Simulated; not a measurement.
## Li$_{2}$O, first-principles data

Li2O:
```cif
data_Li8O4
_chemical_formula_sum 'O4 Li8'
_space_group_name_H-M_alt 'Fm-3m'
_space_group_IT_number 225
_space_group_name_Hall '-F 4 2 3'
_cell_length_a 4.49398
_cell_length_b 4.49398
_cell_length_c 4.49398
_cell_angle_alpha 90.000
_cell_angle_beta 90.000
_cell_angle_gamma 90.000
loop_
_atom_site_label
_atom_site_type_symbol
_atom_site_symmetry_multiplicity
_atom_site_Wyckoff_symbol
_atom_site_fract_x
_atom_site_fract_y
_atom_site_fract_z
_atom_site_occupancy
O1 O 4 a 0.00000 0.00000 0.00000 1
Li1 Li 8 c 0.25000 0.25000 0.25000 1
```
(The calculation used a cell of 3 atoms; values per cell refer to that cell.)

Space group Fm-3m (No. 225), anti-fluorite; conventional cell a = 4.494 Å, b = 4.494 Å, c = 4.494 Å, α = 90.00°, β = 90.00°, γ = 90.00°.

Method: DFT-LDA with PAW potentials. Structure relaxed to zero pressure with the same functional. Other levels are named where they apply.

### Cell and energy

| Property | Result |
|---|---|
| Volume per atom | 7.56 Å³ |
| Density | 2.19 g/cm³ |
| Formation energy from the elements (no fitted shifts) | -2.00 eV/atom |

### Electronic structure

| Quantity | Result |
|---|---|
| Band gap | 4.96 eV (indirect) |
| Valence-band maximum | at Γ |
| Conduction-band minimum | at X (3 equivalent valleys) |
| Smallest direct gap on the standard path | 5.88 eV |
| Electron effective mass | 0.42, 0.42, 0.78 mₑ (principal values) |
| Weight of the conduction-edge state by species (Voronoi cells) | Li 81 %, O 19 % |
| Hole effective mass, band 1 of 3 at the edge | 1.6 along [100], 13 along [110], 3.9 along [111] (mₑ) |
| Hole effective mass, band 2 of 3 at the edge | 1.6 along [100], 1.6 along [110], 3.9 along [111] (mₑ) |
| Hole effective mass, band 3 of 3 at the edge | 0.97 along [100], 0.64 along [110], 0.57 along [111] (mₑ) |
| Weight of the valence-edge state by species (Voronoi cells) | O 88 %, Li 12 % |

### Mechanics

| Quantity | Result |
|---|---|
| Bulk modulus (Birch–Murnaghan fit) | 93.9 GPa |
| Pressure derivative B′ | 3.9 |

Measured values beside these (the calculation is for a static lattice, so differences also hold thermal and zero-point effects unless the basis says static lattice):

| quantity | measured | LDA | basis and source |
|---|---|---|---|
| gap (eV) | 8.00 | 4.96 | temperature not stated; as given in arXiv:1807.05623 |
| a (Å) | 4.573 | 4.494 | 0 K or low temperature; a(T) extrapolated to 0 K; zero-point expansion not removed; as given in Alok Shukla, Michael Dolg, Peter Fulde et al., The Journal of Chemical Physics (1998), arXiv:cond-mat/9803380 |
| B₀ (GPa) | 89.0 | 93.9 | 0 K or low temperature; extrapolated to 0 K; zero-point effect not removed; as given in Alok Shukla, Michael Dolg, Peter Fulde et al., The Journal of Chemical Physics (1998), arXiv:cond-mat/9803380 |

Symmetry was held in the LDA relaxation. The references are the lowest solids computed at this level, not always the standard phases (solids in place of the gases).

Potentials: the later of the program's two PAW sets.
